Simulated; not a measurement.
# C₃H₇N: one molecule under many settings

How do the results and run time of C₃H₇N respond when the settings are drawn wide?

Method: the settings change from run to run; program: unnamed code, Gaussian basis.

## Step 1: The relaxed structure

An earlier PBE0-D4 in a triple-zeta def2 set relaxation fixed the geometry.

SMILES `C/C=C/N`, 11 atoms, charge 0, spin multiplicity 1.

Atoms are counted from 1 here; the program's logs count them from 0.

Bond lengths: C1–C2 1.491 Å, C1–H5 1.095 Å, C1–H6 1.093 Å, C1–H7 1.096 Å, C2–C3 1.332 Å, C2–H8 1.089 Å, C3–N4 1.389 Å, C3–H9 1.088 Å, N4–H10 1.009 Å, N4–H11 1.007 Å. Angles: C2–C1–H5 111.8°, C2–C1–H6 111.1°, C2–C1–H7 111.9°, H5–C1–H6 107.7°, H5–C1–H7 106.7°, H6–C1–H7 107.5°, C1–C2–C3 123.9°, C1–C2–H8 117.3°, C3–C2–H8 118.9°, C2–C3–N4 126.6°, C2–C3–H9 119.6°, N4–C3–H9 113.6°, C3–N4–H10 114.6°, C3–N4–H11 114.7°, H10–N4–H11 111.5°.

## Step 2: rPW86-PBE/ANO-RCC-VTZP

This run has charge -1, multiplicity 2, atoms shaken by 0.03 Å, a point charge of 0.50 e beside it, D3(BJ) dispersion.

in.yaml reads:

```yaml
crystal:
  periodic: [false, false, false]
  atoms:
    - {symbol: C, position_ang: [-0.573572, 1.545308, -0.085853]}
    - {symbol: C, position_ang: [0.248967, 0.402419, -0.325417]}
    - {symbol: C, position_ang: [0.042901, -0.775160, 0.373448]}
    - {symbol: N, position_ang: [0.830542, -1.898982, 0.274332]}
    - {symbol: H, position_ang: [-1.079986, 1.952816, -1.021374]}
    - {symbol: H, position_ang: [-1.323371, 1.428350, 0.684386]}
    - {symbol: H, position_ang: [0.066702, 2.440915, 0.206416]}
    - {symbol: H, position_ang: [0.931361, 0.341004, -1.076355]}
    - {symbol: H, position_ang: [-0.778705, -0.838688, 1.118893]}
    - {symbol: H, position_ang: [1.359673, -1.953998, -0.563829]}
    - {symbol: H, position_ang: [0.299856, -2.774752, 0.456390]}
basis:
  gaussian: {orbitals: ANO-RCC-VTZP, point_charges: [{charge: 0.50, position_ang: [3.921, 0.241, -0.860]}]}
total_charge: -1
magnetization: {spin_polarized: true, initial_magnetization: 1}
hamiltonian: {xc: {name: rPW86-PBE}, dispersion: d3bj}
```

On the command line:

```console
$ dft run in.yaml --threads 2 --pin off --events-out ev --progress --plain --max-ram 4352MiB
```

Log:

```text
Functional definition: rPW86-PBE
  name "rPW86-PBE"
  cite "Murray, Lee & Langreth, J. Chem. Theory Comput. 5, 2754 (2009) doi:10.1021/ct900365q"
  cite "Perdew, Burke & Ernzerhof, Phys. Rev. Lett. 77, 3865 (1996) doi:10.1103/PhysRevLett.77.3865"
  parent pbe
  exchange = rpw86_x
  correlation = pbe_c
1279 factors; their error is unknown
mean field evaluation 1: about -4715.9512 eV, gradient 5.0e1 eV
mean field evaluation 2: about -4587.8406 eV, gradient 1.4e2 eV
mean field evaluation 4: about -4729.3084 eV, gradient 1.8e1 eV
mean field evaluation 8: about -4730.8562 eV, gradient 3.7e-1 eV
mean field evaluation 16: about -4730.8175 eV, gradient 9.7e-4 eV
mean field evaluation 32: about -4729.9522 eV, gradient 1.7e0 eV
mean field -4730.81752107 eV, -173.8543372360 hartree, gradient 7.0e-5 eV, S^2 0.750085; 3 other end points of the search recorded, 0 dependent functions left out
reference -4730.81767872 eV, -173.8543430294 hartree; 17, 16 occupied and 201, 202 virtual orbitals, 1279 factors
Total energy: -4730.99955362 eV, -173.8610268089 hartree
Relativity: scalar
```

Run time: 26 s. Hardware: 2 threads of Arm Neoverse V1, shared host; peak memory 0.65 GiB.

⟨S²⟩ 0.750.

## Step 3: PBE-QIDH/def2-mTZVPP

in.yaml reads:

```yaml
crystal:
  periodic: [false, false, false]
  atoms:
    - {symbol: C, position_ang: [-0.561539, 1.609887, -0.111043]}
    - {symbol: C, position_ang: [0.221953, 0.359139, -0.323157]}
    - {symbol: C, position_ang: [0.027837, -0.764353, 0.365401]}
    - {symbol: N, position_ang: [0.788442, -1.924061, 0.290702]}
    - {symbol: H, position_ang: [-1.058607, 1.939254, -1.029738]}
    - {symbol: H, position_ang: [-1.332341, 1.466533, 0.650244]}
    - {symbol: H, position_ang: [0.074582, 2.439583, 0.216546]}
    - {symbol: H, position_ang: [1.008798, 0.385043, -1.075683]}
    - {symbol: H, position_ang: [-0.753479, -0.802941, 1.121195]}
    - {symbol: H, position_ang: [1.376453, -1.988823, -0.526368]}
    - {symbol: H, position_ang: [0.273300, -2.776259, 0.442598]}
basis:
  gaussian: {orbitals: def2-mTZVPP}
hamiltonian: {xc: {name: PBE-QIDH}}
output: {forces: true}
```

Launched as before.

Log:

```text
Functional definition: PBE-QIDH
  name "PBE-QIDH"
  cite "Brémond, Sancho-García, Pérez-Jiménez & Adamo, J. Chem. Phys. 141, 031101 (2014) doi:10.1063/1.4890314"
  cite "Perdew, Burke & Ernzerhof, Phys. Rev. Lett. 77, 3865 (1996) doi:10.1103/PhysRevLett.77.3865"
  parameter a = 3^(-1/3)
  parameter c = 1/3
  exchange = (1 - a)*pbe_x + a*exact_x
  correlation = (1 - c)*pbe_c + c*(mp2_os + mp2_ss)
1079 factors; integrals over basis functions are off by at most 1.1e-3 eV
mean field evaluation 1: about -4698.4663 eV, gradient 4.2e1 eV
mean field evaluation 2: about -4698.4717 eV, gradient 4.2e1 eV
mean field evaluation 4: about -4702.4541 eV, gradient 2.2e0 eV
mean field evaluation 8: about -4702.4693 eV, gradient 6.5e-2 eV
mean field evaluation 16: about -4702.4693 eV, gradient 2.3e-5 eV
mean field -4702.46933167 eV, -172.8125604905 hartree, gradient 5.2e-6 eV, S^2 0.000000; 0 other end points of the search recorded, 0 dependent functions left out
4 core orbitals not correlated: weight in the atoms' cores, before any rotation towards them, 1.000 or more for the frozen orbitals, at most 0.000 for the correlated occupied ones
reference -4702.46934131 eV, -172.8125608451 hartree; 12, 12 occupied and 100, 100 virtual orbitals, 1079 factors
second order -19.18201164 eV of doubles, -0.00000000 eV of singles
the calculation of the forces begins
Total energy: -4708.86334520 eV, -173.0475361537 hartree
Atom 0 at    -0.561539     1.609887    -0.111043 Å, force    -0.098179     0.195583     0.017087 eV/Å
Atom 1 at     0.221953     0.359139    -0.323157 Å, force     0.144512    -0.109584    -0.091155 eV/Å
Atom 2 at     0.027837    -0.764353     0.365401 Å, force    -0.231489     0.180783     0.076591 eV/Å
Atom 3 at     0.788442    -1.924061     0.290702 Å, force     0.141217    -0.149129    -0.046397 eV/Å
Atom 4 at    -1.058607     1.939254    -1.029738 Å, force     0.085726    -0.089382     0.154411 eV/Å
Atom 5 at    -1.332341     1.466533     0.650244 Å, force     0.116521     0.011762    -0.113497 eV/Å
Atom 6 at     0.074582     2.439583     0.216546 Å, force    -0.095179    -0.170042    -0.044942 eV/Å
Atom 7 at     1.008798     0.385043    -1.075683 Å, force    -0.127405    -0.009492     0.131075 eV/Å
Atom 8 at    -0.753479    -0.802941     1.121195 Å, force     0.138117    -0.002091    -0.122243 eV/Å
Atom 9 at     1.376453    -1.988823    -0.526368 Å, force    -0.142850    -0.012422     0.117885 eV/Å
Atom 10 at     0.273300    -2.776259     0.442598 Å, force     0.069008     0.154014    -0.078816 eV/Å
Dipole moment:    -0.080861    -0.212127    -0.121828 e Å
```

It took 6.5 s on 2 threads of Arm Neoverse V1, shared host.

Largest force 0.304 eV/Å, dipole 1.24 D.

## Step 4: HSE06/STO-3G

in.yaml: that of step 3 with these lines changed.

```diff
@@ -15,4 +15,4 @@
 basis:
-  gaussian: {orbitals: def2-mTZVPP}
-hamiltonian: {xc: {name: PBE-QIDH}}
+  gaussian: {orbitals: STO-3G}
+hamiltonian: {xc: {name: HSE06}}
 output: {forces: true}
```

Launched as before.

Log:

```text
Functional definition: HSE06
  name "HSE06"
  cite "Heyd, Scuseria & Ernzerhof, J. Chem. Phys. 118, 8207 (2003) doi:10.1063/1.1564060"
  cite "Krukau, Vydrov, Izmaylov & Scuseria, J. Chem. Phys. 125, 224106 (2006) doi:10.1063/1.2404663"
  cite "Heyd & Scuseria, J. Chem. Phys. 120, 7274 (2004) doi:10.1063/1.1668634"
  cite "Ernzerhof & Perdew, J. Chem. Phys. 109, 3313 (1998) doi:10.1063/1.476928"
  cite "Perdew, Burke & Ernzerhof, Phys. Rev. Lett. 77, 3865 (1996) doi:10.1103/PhysRevLett.77.3865"
  parent pbe
  parameter a = 0.25
  parameter omega = 0.11/bohr
  # The whole range is PBE's own exchange, as in plane waves. The composition of these papers is wPBEh.
  exchange = pbe_x - a*pbe_x_sr(omega) + a*exact_x_sr(omega)
  correlation = pbe_c
374 factors; integrals over basis functions are off by at most 4.3e-5 eV
71 factors; integrals over basis functions are off by at most 1.9e-7 eV
mean field evaluation 1: about -4649.9612 eV, gradient 1.1e1 eV
mean field evaluation 2: about -4649.9969 eV, gradient 1.1e1 eV
mean field evaluation 4: about -4650.3407 eV, gradient 1.1e0 eV
mean field evaluation 8: about -4650.2989 eV, gradient 6.1e-3 eV
mean field -4650.29892486 eV, -170.8953334028 hartree, gradient 6.4e-6 eV, S^2 0.000000; 0 other end points of the search recorded, 0 dependent functions left out
the calculation of the forces begins
reference -4650.29894901 eV, -170.8953342902 hartree; 16, 16 occupied and 11, 11 virtual orbitals, 374 factors
Total energy: -4650.29894901 eV, -170.8953342902 hartree
Atom 0 at    -0.561539     1.609887    -0.111043 Å, force    -0.390278     0.538862     0.149980 eV/Å
Atom 1 at     0.221953     0.359139    -0.323157 Å, force     0.523373    -0.196525    -0.391242 eV/Å
Atom 2 at     0.027837    -0.764353     0.365401 Å, force    -0.819284     0.826670     0.199964 eV/Å
Atom 3 at     0.788442    -1.924061     0.290702 Å, force     0.863806     0.240304     1.046003 eV/Å
Atom 4 at    -1.058607     1.939254    -1.029738 Å, force    -0.102860     0.058620    -0.235405 eV/Å
Atom 5 at    -1.332341     1.466533     0.650244 Å, force    -0.137301    -0.050126     0.140306 eV/Å
Atom 6 at     0.074582     2.439583     0.216546 Å, force     0.177091     0.181441     0.068369 eV/Å
Atom 7 at     1.008798     0.385043    -1.075683 Å, force     0.154688     0.063638    -0.179294 eV/Å
Atom 8 at    -0.753479    -0.802941     1.121195 Å, force    -0.312597    -0.091164     0.321414 eV/Å
Atom 9 at     1.376453    -1.988823    -0.526368 Å, force     0.922796    -0.105134    -1.367283 eV/Å
Atom 10 at     0.273300    -2.776259     0.442598 Å, force    -0.879434    -1.466586     0.247187 eV/Å
Dipole moment:    -0.082016    -0.264899    -0.142518 e Å
```

Run time: 0.85 s. Hardware: 2 threads of Arm Neoverse V1, shared host.

Largest force 1.728 eV/Å, dipole 1.50 D.

## Step 5: wB97/6-31G

Options: the search for lower states set to full.

in.yaml: that of step 4 with these lines changed.

```diff
@@ -15,4 +15,5 @@
 basis:
-  gaussian: {orbitals: STO-3G}
-hamiltonian: {xc: {name: HSE06}}
+  gaussian: {orbitals: 6-31G}
+hamiltonian: {xc: {name: wB97}}
+scf: {lower_state_search: full}
 output: {forces: true}
```

The command is unchanged.

Log:

```text
Functional definition: wB97
  name "wB97"
  cite "Chai & Head-Gordon, J. Chem. Phys. 128, 084106 (2008) doi:10.1063/1.2834918"
  cite "Becke, J. Chem. Phys. 107, 8554 (1997) doi:10.1063/1.475007"
  parameter omega = 0.4/bohr
  parameter cx1 = 1.13116
  parameter cx2 = -2.74915
  parameter cx3 = 12.0900
  parameter cx4 = -5.71642
  parameter css1 = -2.55352
  parameter css2 = 11.8926
  parameter css3 = -26.9452
  parameter css4 = 17.0927
  parameter cos1 = 3.99051
  parameter cos2 = -17.0066
  parameter cos3 = 1.07292
  parameter cos4 = 8.88211
  # The coefficients of nought are those of the uniform gas.
  exchange = spin_sum(e_x_unif_sr(omega)*poly(b97_u_x, 1, cx1, cx2, cx3, cx4)) + exact_x_lr(omega)
  correlation = spin_sum(e_c_pw_same_spin*poly(b97_u_same, 1, css1, css2, css3, css4))
      + integral(e_c_pw_opposite_spin*poly(b97_u_opposite, 1, cos1, cos2, cos3, cos4))
737 factors; integrals over basis functions are off by at most 2.2e-4 eV
303 factors; integrals over basis functions are off by at most 1.4e-5 eV
mean field evaluation 1: about -4709.7834 eV, gradient 3.3e1 eV
mean field evaluation 2: about -4709.7708 eV, gradient 3.3e1 eV
mean field evaluation 4: about -4712.3152 eV, gradient 2.4e0 eV
mean field evaluation 8: about -4712.3291 eV, gradient 7.8e-2 eV
mean field -4712.32907367 eV, -173.1748993260 hartree, gradient 3.4e-5 eV, S^2 0.000000; 0 other end points of the search recorded, 0 dependent functions left out
the calculation of the forces begins
reference -4712.32906736 eV, -173.1748990941 hartree; 16, 16 occupied and 34, 34 virtual orbitals, 737 factors
Total energy: -4712.32906736 eV, -173.1748990941 hartree
Atom 0 at    -0.561539     1.609887    -0.111043 Å, force    -0.133078     0.282218    -0.048737 eV/Å
Atom 1 at     0.221953     0.359139    -0.323157 Å, force     0.244047     0.042983    -0.292929 eV/Å
Atom 2 at     0.027837    -0.764353     0.365401 Å, force    -0.306038     0.299012     0.583439 eV/Å
Atom 3 at     0.788442    -1.924061     0.290702 Å, force    -0.181895    -0.552917    -0.650395 eV/Å
Atom 4 at    -1.058607     1.939254    -1.029738 Å, force    -0.070225     0.028852    -0.091067 eV/Å
Atom 5 at    -1.332341     1.466533     0.650244 Å, force    -0.112079    -0.012196     0.107529 eV/Å
Atom 6 at     0.074582     2.439583     0.216546 Å, force     0.065942     0.063152     0.052411 eV/Å
Atom 7 at     1.008798     0.385043    -1.075683 Å, force     0.105814     0.049520    -0.078752 eV/Å
Atom 8 at    -0.753479    -0.802941     1.121195 Å, force    -0.081748     0.000049     0.079958 eV/Å
Atom 9 at     1.376453    -1.988823    -0.526368 Å, force     0.369136     0.002671     0.048751 eV/Å
Atom 10 at     0.273300    -2.776259     0.442598 Å, force     0.100124    -0.203344     0.289793 eV/Å
Dipole moment:    -0.134675    -0.241240    -0.181397 e Å
```

It took 2.6 s on 2 threads of Arm Neoverse V1, shared host.

Largest force 0.873 eV/Å, dipole 1.59 D.

## Step 6: RPA/def2-mTZVPP

Set apart from the defaults: density fitting with def2-universal-jkfit, a grid of angular degree 47, high accuracy, the search for lower states set to off.

in.yaml: that of step 5 with these lines changed.

```diff
@@ -15,5 +15,6 @@
 basis:
-  gaussian: {orbitals: 6-31G}
-hamiltonian: {xc: {name: wB97}}
-scf: {lower_state_search: full}
-output: {forces: true}
+  gaussian: {orbitals: def2-mTZVPP, fitting: {mean_field: def2-universal-jkfit}, final_grid: {core_spheres: 20, valence_spheres: 16, degree: 47}}
+hamiltonian: {xc: {name: HF}}
+correlation: {method: rpa}
+accuracy: high
+scf: {lower_state_search: off}
```

Same command.

Log:

```text
Functional definition: HF
  name "HF"
  cite "Fock, Z. Phys. 61, 126 (1930) doi:10.1007/BF01340294"
  parent pbe
  exchange = exact_x
  correlation = 0
these checks for a lower state are left out or cut short: stability, starts, cluster_reference, orbital_swaps, neighbouring_geometries, increment
428 factors; integrals over basis functions are off by at most 4.0e-1 eV
mean field evaluation 1: about -4681.7095 eV, gradient 3.5e1 eV
mean field evaluation 2: about -4684.3144 eV, gradient 1.3e1 eV
mean field evaluation 4: about -4684.7619 eV, gradient 4.8e-1 eV
mean field -4684.76317220 eV, -172.1618711319 hartree, gradient 9.7e-9 eV, S^2 0.000000; 0 other end points of the search recorded, 0 dependent functions left out
4 core orbitals not correlated: weight in the atoms' cores, before any rotation towards them, 1.000 or more for the frozen orbitals, at most 0.000 for the correlated occupied ones
reference -4684.76317220 eV, -172.1618711319 hartree; 12, 12 occupied and 100, 100 virtual orbitals, 428 factors
Total energy: -4704.66119867 eV, -172.8931101171 hartree
Checks for a lower state left out: stability, starts, cluster_reference, orbital_swaps, neighbouring_geometries, increment
```

It took 0.4 s on 2 threads of Arm Neoverse V1, shared host.

## Step 7: wB97/aug-pcseg-2

This run has the search for lower states set to full.

in.yaml: that of step 6 with these lines changed.

```diff
@@ -15,6 +15,4 @@
 basis:
-  gaussian: {orbitals: def2-mTZVPP, fitting: {mean_field: def2-universal-jkfit}, final_grid: {core_spheres: 20, valence_spheres: 16, degree: 47}}
-hamiltonian: {xc: {name: HF}}
-correlation: {method: rpa}
-accuracy: high
-scf: {lower_state_search: off}
+  gaussian: {orbitals: aug-pcseg-2}
+hamiltonian: {xc: {name: wB97}}
+scf: {lower_state_search: full}
```

Launched as before.

Log:

```text
Functional definition: wB97
  name "wB97"
  cite "Chai & Head-Gordon, J. Chem. Phys. 128, 084106 (2008) doi:10.1063/1.2834918"
  cite "Becke, J. Chem. Phys. 107, 8554 (1997) doi:10.1063/1.475007"
  parameter omega = 0.4/bohr
  parameter cx1 = 1.13116
  parameter cx2 = -2.74915
  parameter cx3 = 12.0900
  parameter cx4 = -5.71642
  parameter css1 = -2.55352
  parameter css2 = 11.8926
  parameter css3 = -26.9452
  parameter css4 = 17.0927
  parameter cos1 = 3.99051
  parameter cos2 = -17.0066
  parameter cos3 = 1.07292
  parameter cos4 = 8.88211
  # The coefficients of nought are those of the uniform gas.
  exchange = spin_sum(e_x_unif_sr(omega)*poly(b97_u_x, 1, cx1, cx2, cx3, cx4)) + exact_x_lr(omega)
  correlation = spin_sum(e_c_pw_same_spin*poly(b97_u_same, 1, css1, css2, css3, css4))
      + integral(e_c_pw_opposite_spin*poly(b97_u_opposite, 1, cos1, cos2, cos3, cos4))
1223 factors; their error is unknown
804 factors; integrals over basis functions are off by at most 3.4e-5 eV
mean field evaluation 1: about -4710.1690 eV, gradient 4.9e1 eV
mean field evaluation 2: about -4713.1500 eV, gradient 3.5e1 eV
mean field evaluation 4: about -4715.6099 eV, gradient 1.7e0 eV
mean field evaluation 8: about -4715.6226 eV, gradient 4.9e-2 eV
mean field evaluation 16: about -4715.5659 eV, gradient 8.7e-5 eV
mean field -4715.56593728 eV, -173.2938518698 hartree, gradient 8.6e-5 eV, S^2 0.000000; 0 other end points of the search recorded, 0 dependent functions left out
reference -4715.56591937 eV, -173.2938512113 hartree; 16, 16 occupied and 329, 329 virtual orbitals, 1223 factors
Total energy: -4715.56591937 eV, -173.2938512113 hartree
```

Run time: 18 s. Hardware: 2 threads of Arm Neoverse V1, shared host; peak memory 0.81 GiB.

## Step 8: revPBE/aug-cc-pVTZ

in.yaml: that of step 7 with these lines changed.

```diff
@@ -15,4 +15,4 @@
 basis:
-  gaussian: {orbitals: aug-pcseg-2}
-hamiltonian: {xc: {name: wB97}}
-scf: {lower_state_search: full}
+  gaussian: {orbitals: aug-cc-pVTZ}
+hamiltonian: {xc: {name: revPBE}}
+output: {forces: true}
```

Same command.

Log:

```text
Functional definition: revPBE
  name "revPBE"
  cite "Zhang & Yang, Phys. Rev. Lett. 80, 890 (1998) doi:10.1103/PhysRevLett.80.890"
  cite "Perdew, Burke & Ernzerhof, Phys. Rev. Lett. 77, 3865 (1996) doi:10.1103/PhysRevLett.77.3865"
  parameter kappa = 1.245
  parameter beta = 0.06672455060314922
  exchange = pbe_x(kappa = kappa, mu = beta*pi^2/3)
  correlation = pbe_c(beta = beta)
1244 factors; their error is unknown
mean field evaluation 1: about -4698.3477 eV, gradient 8.6e1 eV
mean field evaluation 2: about -4630.7249 eV, gradient 1.6e2 eV
mean field evaluation 4: about -4714.6531 eV, gradient 1.5e1 eV
mean field evaluation 8: about -4715.1748 eV, gradient 2.8e-1 eV
mean field evaluation 16: about -4715.1357 eV, gradient 6.8e-3 eV
mean field -4715.13571816 eV, -173.2780416085 hartree, gradient 4.8e-5 eV, S^2 0.000000; 0 other end points of the search recorded, 0 dependent functions left out
the calculation of the forces begins
reference -4715.13580268 eV, -173.2780447145 hartree; 16, 16 occupied and 329, 329 virtual orbitals, 1244 factors
Total energy: -4715.13580268 eV, -173.2780447145 hartree
Atom 0 at    -0.561539     1.609887    -0.111043 Å, force    -0.051313     0.113453     0.008886 eV/Å
Atom 1 at     0.221953     0.359139    -0.323157 Å, force     0.126694     0.414563    -0.310457 eV/Å
Atom 2 at     0.027837    -0.764353     0.365401 Å, force    -0.272955    -0.207516     0.285675 eV/Å
Atom 3 at     0.788442    -1.924061     0.290702 Å, force     0.293049    -0.215547     0.230450 eV/Å
Atom 4 at    -1.058607     1.939254    -1.029738 Å, force    -0.123755     0.104265    -0.212961 eV/Å
Atom 5 at    -1.332341     1.466533     0.650244 Å, force    -0.183414    -0.003427     0.168110 eV/Å
Atom 6 at     0.074582     2.439583     0.216546 Å, force     0.134558     0.225250     0.074646 eV/Å
Atom 7 at     1.008798     0.385043    -1.075683 Å, force     0.182534     0.023158    -0.187072 eV/Å
Atom 8 at    -0.753479    -0.802941     1.121195 Å, force    -0.175070    -0.036523     0.182322 eV/Å
Atom 9 at     1.376453    -1.988823    -0.526368 Å, force     0.226330    -0.070422    -0.294419 eV/Å
Atom 10 at     0.273300    -2.776259     0.442598 Å, force    -0.156658    -0.347253     0.054820 eV/Å
Dipole moment:    -0.058566    -0.233436    -0.115384 e Å
```

Wall time 7 s (2 threads of Arm Neoverse V1, shared host).

Largest force 0.533 eV/Å, dipole 1.28 D.

(Continued in part 2 of 2.)
